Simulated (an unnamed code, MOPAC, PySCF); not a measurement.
# How well does each level of theory give the bulk modulus B0 of diamond?

Reference value: 455 GPa (measured, 0 K value with the zero-point phonon effect removed; as tabulated in Mejia-Rodriguez and Trickey (2018), arXiv:1807.09216).

Problem. What do PM3 semi-empirical Hartree-Fock (MOPAC), LDA, PBE, PBEsol-D3(BJ), r²SCAN+rVV10, Hartree–Fock, MP2, CCSD(T) give, and how far is each from the reference?

Solution. 
```tsv
level (code)	value (GPa)	cell (Å³/atom)	error (%)
PM3 semi-empirical Hartree-Fock (MOPAC)	713	5.71	+57
LDA (unnamed code)	468	5.51	+2.9
PBE (unnamed code)	433	5.70	-4.8
PBEsol-D3(BJ) (unnamed code)	457	5.56	+0.4
r²SCAN+rVV10 (unnamed code)	454	5.63	-0.2
Hartree–Fock (unnamed code)	497	5.60	+9.2
MP2 (PySCF)	471 ± 10	5.52	+3.5
CCSD(T) (PySCF)	451 ± 10	5.59	-0.9
```

Once the reference is moved by up to 1.7 % (a margin picked here for doubts on the reference and the settings) and values within 1.7 % count as equal, the nearest can be r²SCAN+rVV10 (-0.2 %), PBEsol-D3(BJ) (+0.4 %), CCSD(T) (-0.9 %), LDA (+2.9 %) or MP2 (+3.5 %). Farthest off among them: PM3 semi-empirical Hartree-Fock (MOPAC) (+57 %). Within 15 %: LDA, PBE, PBEsol-D3(BJ), r²SCAN+rVV10, Hartree–Fock, MP2, CCSD(T).

A ± on a computed value is a rough bar: the spread of its extrapolation, a floor set from checks against published values, or a statistical error. PM3 semi-empirical Hartree-Fock (MOPAC): the method was fitted mainly to molecules. PM3 semi-empirical Hartree-Fock (MOPAC): the run uses a supercell at the zone centre in place of a k mesh. Each level is taken at its own relaxed cell. Cutoffs and k meshes differ between the levels. The unnamed code's density-functional and Hartree–Fock values are scalar-relativistic unless marked +SOC, with PAW data made under PBE.

Differences are worked out from the printed values.

The unnamed code is an electronic-structure program.
